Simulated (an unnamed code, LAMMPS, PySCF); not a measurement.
**Diamond: properties by level of theory**

Reference values: lattice constant a 3.553 Å (measured, static lattice: zero-point anharmonic expansion removed, our sources range from 3.543 to 3.555; as tabulated in Mejia-Rodriguez and Trickey (2018), arXiv:1807.09216); bulk modulus 455 GPa (measured, 0 K value with the zero-point phonon effect removed; as tabulated in Mejia-Rodriguez and Trickey (2018), arXiv:1807.09216).

| level (code) | lattice parameter a (Å) | bulk modulus B0 (GPa) |
|---|---|---|
| LCBOP C.lcbop (LAMMPS) | 3.565 | 439 |
| B3LYP (VWN-RPA form) (unnamed code) | 3.568 | 444 |
| Hartree–Fock (unnamed code) | 3.551 | 497 |
| CCSD(T) (PySCF) | 3.552 | 450 |

Differences from the reference values (errors of the level alone only where the reference is corrected to a static lattice):

```csv
level,lattice constant a (%),bulk modulus (%)
LCBOP C.lcbop,+0.34,-3.5
B3LYP (VWN-RPA form),+0.42,-2.4
Hartree–Fock,-0.06,+9.2
CCSD(T),-0.03,-1.1
```

Nearest: lattice constant a, Hartree–Fock is nearer than B3LYP and LCBOP over the whole range of the sources, while CCSD(T) can't be placed within its numerical uncertainty; bulk modulus, CCSD(T) or B3LYP (VWN-RPA form).

Empirical potentials (LCBOP C.lcbop) are fitted to chosen data: where that held the value shown, agreement is built in, and what lay outside the fit can be far off.

The unnamed code's density-functional and Hartree–Fock values are scalar-relativistic unless marked +SOC, with PAW data made under PBE.

The periodic CCSD(T) values are extrapolated in k-mesh and basis and carry a numerical uncertainty of at least 0.02 Å and 3 %, more than their differences from the reference values.

Differences are worked out from the printed values.

Static lattice: no zero-point or thermal effects.

The unnamed code is a first-principles code.
